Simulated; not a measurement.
**BSiNH+ (singlet): one geometry, many settings**

What do other methods and options give for BSiNH+ (singlet) at this geometry, and how long do they take?

Program: an electronic-structure code, Gaussian basis. Level of theory: the settings change from run to run. These are calculated values, not measurements.

20 further runs of the same task are left out: 9 that didn't finish, 11 set aside as unsound or not needed.

## 1. The geometry

The geometry is a PBE0/def2-TZVP stationary point (not a proven minimum) of the parent state, kept for this charge and spin.

4 atoms, charge 1, spin multiplicity 1.

Atoms are counted from 1 here; the program's logs count them from 0.

Bond lengths: N1–B2 1.246 Å, N1–H4 0.993 Å, B2–Si3 1.991 Å. Angles: B2–N1–H4 180.0°, N1–B2–Si3 180.0°.

## 2. HF/6-31G*

Input file in.yaml:

```yaml
crystal:
  periodic: [false, false, false]
  atoms:
    - {symbol: N, position_ang: [0.000000, 0.000000, 0.872300]}
    - {symbol: B, position_ang: [0.000000, 0.000000, -0.373400]}
    - {symbol: Si, position_ang: [0.000000, 0.000000, -2.364200]}
    - {symbol: H, position_ang: [0.000000, 0.000000, 1.865300]}
basis:
  gaussian: {orbitals: "6-31G*"}
total_charge: 1
magnetization: {spin_polarized: false}
hamiltonian: {xc: hf}
scf: {lower_state_search: off}
output: {orbitals: {seedname: orbitals}}
```

Run with:

```console
$ dft run in.yaml --threads 1 --pin off --events-out ev --progress --plain --max-ram 2393MiB
```

Output:

```text
Functional definition: HF
  name "HF"
  cite "Fock, Z. Phys. 61, 126 (1930) doi:10.1007/BF01340294"
  parent pbe
  exchange = exact_x
  correlation = 0
these checks for a lower state are left out or cut short: stability, starts, cluster_reference, orbital_swaps, neighbouring_geometries, increment
476 factors; integrals over basis functions are off by at most 1.1e-3 eV
mean field evaluation 1: about -10011.2308 eV, gradient 6.3e1 eV
mean field evaluation 2: about -10011.2348 eV, gradient 6.3e1 eV
mean field evaluation 4: about -10020.8459 eV, gradient 1.2e1 eV
mean field evaluation 8: about -10021.5569 eV, gradient 2.0e-1 eV
mean field -10021.55723962 eV, -368.2854357007 hartree, gradient 1.2e-6 eV, S^2 0.000000; 0 other end points of the search recorded, 0 dependent functions left out
reference -10021.55723962 eV, -368.2854357007 hartree; 13, 13 occupied and 38, 38 virtual orbitals, 476 factors
Total energy: -10021.55723962 eV, -368.2854357007 hartree
Checks for a lower state left out: stability, starts, cluster_reference, orbital_swaps, neighbouring_geometries, increment
```

Run time: 1.1 s. Hardware: 1 thread of Intel Xeon at 2.50GHz, shared host.

## 3. HF/def2-mTZVP

Changes to in.yaml since step 2:

```diff
@@ -8,3 +8,3 @@
 basis:
-  gaussian: {orbitals: "6-31G*"}
+  gaussian: {orbitals: def2-mTZVP}
 total_charge: 1
@@ -13,2 +13,2 @@
 scf: {lower_state_search: off}
-output: {orbitals: {seedname: orbitals}}
+output: {forces: true, orbitals: {seedname: orbitals}}
```

The command is unchanged.

Output:

```text
Functional definition: HF
  name "HF"
  cite "Fock, Z. Phys. 61, 126 (1930) doi:10.1007/BF01340294"
  parent pbe
  exchange = exact_x
  correlation = 0
these checks for a lower state are left out or cut short: stability, starts, cluster_reference, orbital_swaps, neighbouring_geometries, increment
548 factors; integrals over basis functions are off by at most 1.0e-3 eV
mean field evaluation 1: about -10010.6575 eV, gradient 7.0e1 eV
mean field evaluation 2: about -10010.6593 eV, gradient 7.0e1 eV
mean field evaluation 4: about -10021.4815 eV, gradient 1.6e1 eV
mean field evaluation 8: about -10022.7007 eV, gradient 2.6e-1 eV
mean field -10022.70133585 eV, -368.3274804615 hartree, gradient 1.2e-6 eV, S^2 0.000000; 0 other end points of the search recorded, 0 dependent functions left out
the calculation of the forces begins
reference -10022.70133585 eV, -368.3274804615 hartree; 13, 13 occupied and 50, 50 virtual orbitals, 548 factors
Total energy: -10022.70133585 eV, -368.3274804615 hartree
Atom 0 at     0.000000     0.000000     0.872300 Å, force     0.000000     0.000000    -3.044349 eV/Å
Atom 1 at     0.000000     0.000000    -0.373400 Å, force    -0.000000    -0.000000     3.582030 eV/Å
Atom 2 at     0.000000     0.000000    -2.364200 Å, force     0.000000     0.000000    -0.385288 eV/Å
Atom 3 at     0.000000     0.000000     1.865300 Å, force    -0.000000    -0.000000    -0.152393 eV/Å
Dipole moment:     0.000000     0.000000    -0.739427 e Å
Checks for a lower state left out: stability, starts, cluster_reference, orbital_swaps, neighbouring_geometries, increment
```

Run time: 1.7 s. Hardware: 1 thread of Intel Xeon at 2.50GHz, shared host.

## 4. MP2 on RHF/cc-pVDZ

Changes to in.yaml since step 3:

```diff
@@ -8,7 +8,5 @@
 basis:
-  gaussian: {orbitals: def2-mTZVP}
+  gaussian: {orbitals: cc-pVDZ}
 total_charge: 1
 magnetization: {spin_polarized: false}
-hamiltonian: {xc: hf}
-scf: {lower_state_search: off}
-output: {forces: true, orbitals: {seedname: orbitals}}
+correlation: {method: mp2, electrons: valence}
```

Launched as before.

Output:

```text
Functional definition: HF
  name "HF"
  cite "Fock, Z. Phys. 61, 126 (1930) doi:10.1007/BF01340294"
  parent pbe
  exchange = exact_x
  correlation = 0
498 factors; integrals over basis functions are off by at most 1.2e-3 eV
mean field evaluation 1: about -10011.4293 eV, gradient 6.4e1 eV
mean field evaluation 2: about -10011.4299 eV, gradient 6.4e1 eV
mean field evaluation 4: about -10021.4742 eV, gradient 1.2e1 eV
mean field evaluation 8: about -10022.2493 eV, gradient 1.9e-1 eV
mean field evaluation 16: about -10022.2380 eV, gradient 8.7e-1 eV
mean field -10022.24958315 eV, -368.3108788560 hartree, gradient 6.5e-7 eV, S^2 0.000000; 2 other end points of the search recorded, 0 dependent functions left out; unrestricted orbitals would lower it
7 core orbitals not correlated: weight in the atoms' cores, before any rotation towards them, 1.000 or more for the frozen orbitals, at most 0.000 for the correlated occupied ones
reference -10022.24958315 eV, -368.3108788560 hartree; 6, 6 occupied and 38, 38 virtual orbitals, 498 factors
second order -8.27913757 eV of doubles, -0.00000000 eV of singles
Total energy: -10030.52872072 eV, -368.6151315499 hartree
```

Wall time 1.9 s (1 thread of Intel Xeon at 2.50GHz, shared host).

## 5. NEVPT2(2,3)/STO-3G

Changes to in.yaml since step 4:

```diff
@@ -8,5 +8,4 @@
 basis:
-  gaussian: {orbitals: cc-pVDZ}
+  gaussian: {orbitals: STO-3G}
 total_charge: 1
-magnetization: {spin_polarized: false}
-correlation: {method: mp2, electrons: valence}
+correlation: {method: sc_nevpt2, electrons: valence, active_space: {window: {electrons: 2, orbitals: 3}, states: [{multiplicity: 1, weights: [0.5, 0.5, 0.5]}], root: 1}}
```

Launched as before.

Output:

```text
Functional definition: HF
  name "HF"
  cite "Fock, Z. Phys. 61, 126 (1930) doi:10.1007/BF01340294"
  parent pbe
  exchange = exact_x
  correlation = 0
332 factors; integrals over basis functions are off by at most 4.3e-8 eV
mean field evaluation 1: about -9898.8254 eV, gradient 4.3e1 eV
mean field evaluation 2: about -9898.8445 eV, gradient 4.3e1 eV
mean field evaluation 4: about -9906.0234 eV, gradient 5.5e0 eV
mean field evaluation 8: about -9906.2566 eV, gradient 1.4e-4 eV
mean field -9906.25008996 eV, -364.0479761085 hartree, gradient 2.7e-6 eV, S^2 0.000000; 0 other end points of the search recorded, 0 dependent functions left out; unrestricted orbitals would lower it
reference -9906.25008996 eV, -364.0479761085 hartree; 13, 13 occupied and 7, 7 virtual orbitals, 332 factors
state -9906.33610847 eV, -364.0511372305 hartree
state -9902.62652890 eV, -363.9148126956 hartree
state -9902.62652890 eV, -363.9148126956 hartree
state -9906.33610847 eV, -364.0511372305 hartree; corrected -9910.65367155 eV, -364.2098047470 hartree
state -9902.62652890 eV, -363.9148126956 hartree; corrected -9907.01380067 eV, -364.0760419596 hartree
state -9902.62652890 eV, -363.9148126956 hartree; corrected -9907.01380067 eV, -364.0760419595 hartree
state -9905.39961788 eV, -364.0167218361 hartree
state -9903.16512351 eV, -363.9346056824 hartree
state -9901.85546710 eV, -363.8864766973 hartree
state -9905.39961788 eV, -364.0167218361 hartree; corrected -9910.11027514 eV, -364.1898352975 hartree
state -9903.16512351 eV, -363.9346056824 hartree; corrected -9906.04579179 eV, -364.0404682892 hartree
state -9901.85546710 eV, -363.8864766973 hartree; corrected -9905.82029111 eV, -364.0321812921 hartree
state -9906.33610847 eV, -364.0511372305 hartree; corrected -9910.65367155 eV, -364.2098047470 hartree
state -9902.62652890 eV, -363.9148126956 hartree; corrected -9907.01380067 eV, -364.0760419596 hartree
state -9902.62652890 eV, -363.9148126956 hartree; corrected -9907.01380067 eV, -364.0760419595 hartree
1 active orbitals were swapped for others, from the solution at -9903.47335586 eV, -363.9459330123 hartree to that at -9903.86215403 eV, -363.9602210819 hartree; typed "places" are swapped only where nearly empty or full, and so, without "given_window_search", are "orbital_numbers", "shells" and a window whose orbitals a file names under [Active]
Total energy: -9907.01380067 eV, -364.0760419596 hartree
```

It took 1.8 s on 1 thread of Intel Xeon at 2.50GHz, shared host.


## 6. CCSD(T)/cc-pVDZ

Input file in.yaml:

```yaml
crystal:
  periodic: [false, false, false]
  atoms:
    - {symbol: N, position_ang: [0.000000, 0.000000, 0.872300]}
    - {symbol: B, position_ang: [0.000000, 0.000000, -0.373400]}
    - {symbol: Si, position_ang: [0.000000, 0.000000, -2.364200]}
    - {symbol: H, position_ang: [0.000000, 0.000000, 1.865300]}
basis:
  gaussian: {orbitals: cc-pVDZ, fitting: {mean_field: def2-universal-jkfit}}
total_charge: 1
magnetization: {spin_polarized: false}
hamiltonian: {xc: {name: B3LYP}}
correlation: {method: ccsd_t, electrons: outside_noble_gas}
accuracy: high
scf: {lower_state_search: off}
output: {forces: true}
```

The command is unchanged.

Output:

```text
Functional definition: B3LYP
  name "B3LYP"
  cite "Stephens, Devlin, Chabalowski & Frisch, J. Phys. Chem. 98, 11623 (1994) doi:10.1021/j100096a001"
  cite "Becke, Phys. Rev. A 38, 3098 (1988) doi:10.1103/PhysRevA.38.3098"
  cite "Lee, Yang & Parr, Phys. Rev. B 37, 785 (1988) doi:10.1103/PhysRevB.37.785"
  cite "Vosko, Wilk & Nusair, Can. J. Phys. 58, 1200 (1980) doi:10.1139/p80-159"
  parameter a0 = 0.2
  parameter ax = 0.72
  parameter ac = 0.81
  exchange = (1 - a0 - ax)*slater_x + ax*b88_x + a0*exact_x
  correlation = (1 - ac)*vwn_rpa_c + ac*lyp_c
these checks for a lower state are left out or cut short: starts, cluster_reference, orbital_swaps, neighbouring_geometries, increment
298 factors; integrals over basis functions are off by at most 1.8e-1 eV
mean field evaluation 1: about -10030.5277 eV, gradient 9.1e1 eV
mean field evaluation 2: about -10030.5280 eV, gradient 9.1e1 eV
mean field evaluation 4: about -10047.1768 eV, gradient 2.5e1 eV
mean field evaluation 8: about -10050.6424 eV, gradient 2.8e-1 eV
mean field evaluation 16: about -10050.6430 eV, gradient 6.1e-7 eV
mean field -10050.64296753 eV, -369.3543164863 hartree, gradient 1.9e-8 eV, S^2 0.000000; 0 other end points of the search recorded, 0 dependent functions left out
7 core orbitals not correlated: weight in the atoms' cores, before any rotation towards them, 1.000 or more for the frozen orbitals, at most 0.000 for the correlated occupied ones
reference -10021.71757677 eV, -368.2913279823 hartree; 6, 6 occupied and 38, 38 virtual orbitals, 298 factors
second order -8.94211674 eV of doubles, -0.36915006 eV of singles
cycle   1  -8.62364881 eV  change    6.6e-1 eV  update   1.9e-1
cycle   2  -9.11118499 eV  change   -4.9e-1 eV  update   1.4e-1
cycle   3  -9.32615514 eV  change   -2.1e-1 eV  update   2.4e-2
cycle   4  -9.35549000 eV  change   -2.9e-2 eV  update   1.1e-2
cycle   5  -9.35743700 eV  change   -1.9e-3 eV  update   4.1e-3
cycle   6  -9.36217280 eV  change   -4.7e-3 eV  update   2.0e-3
cycle   7  -9.36239005 eV  change   -2.2e-4 eV  update   6.6e-4
cycle   8  -9.36260073 eV  change   -2.1e-4 eV  update   2.8e-4
cycle   9  -9.36275020 eV  change   -1.5e-4 eV  update   1.0e-4
cycle  10  -9.36271020 eV  change    4.0e-5 eV  update   2.7e-5
cycle  11  -9.36270429 eV  change    5.9e-6 eV  update   1.2e-5
cycle  12  -9.36270825 eV  change   -4.0e-6 eV  update   3.5e-6
cycle  13  -9.36270543 eV  change    2.8e-6 eV  update   1.2e-6
cycle  14  -9.36270745 eV  change   -2.0e-6 eV  update   7.2e-7
cycle  15  -9.36270807 eV  change   -6.1e-7 eV  update   2.3e-7
cycle  16  -9.36270837 eV  change   -3.1e-7 eV  update   9.2e-8
cycle  17  -9.36270836 eV  change    1.3e-8 eV  update   5.6e-8
cycle  18  -9.36270820 eV  change    1.6e-7 eV  update   1.1e-7
cycle  19  -9.36270839 eV  change   -1.9e-7 eV  update   6.1e-8
cycle  20  -9.36270835 eV  change    4.3e-8 eV  update   1.4e-8
cycle  21  -9.36270835 eV  change  -3.9e-10 eV  update   6.0e-9
cycle  22  -9.36270835 eV  change   -5.2e-9 eV  update   2.8e-9
cycle  23  -9.36270835 eV  change    1.2e-9 eV  update   2.1e-9
cycle  24  -9.36270835 eV  change    1.5e-9 eV  update   1.3e-9
cycle  25  -9.36270835 eV  change  -2.0e-10 eV  update  6.1e-10
perturbative correction -0.48864705 eV, -0.0179574478 hartree
the calculation of the forces begins
Total energy: -10031.56893217 eV, -368.6533586157 hartree
Atom 0 at     0.000000     0.000000     0.872300 Å, force    -0.000000    -0.000000     0.140013 eV/Å
Atom 1 at     0.000000     0.000000    -0.373400 Å, force     0.000000     0.000000    -1.107722 eV/Å
Atom 2 at     0.000000     0.000000    -2.364200 Å, force     0.000000    -0.000000    -0.063844 eV/Å
Atom 3 at     0.000000     0.000000     1.865300 Å, force     0.000000    -0.000000     1.031554 eV/Å
Dipole moment:    -0.000000     0.000000    -0.454675 e Å
Checks for a lower state left out: starts, cluster_reference, orbital_swaps, neighbouring_geometries, increment
```

Wall time 14 s (1 thread of Intel Xeon at 2.50GHz, shared host).

From the report: correlation -9.8514 eV; T1 0.018; largest double amplitude 0.07. The orbitals are Kohn-Sham ones, so correlation energy and T1 don't compare with those on Hartree-Fock orbitals.

[end of part 1 of 2]
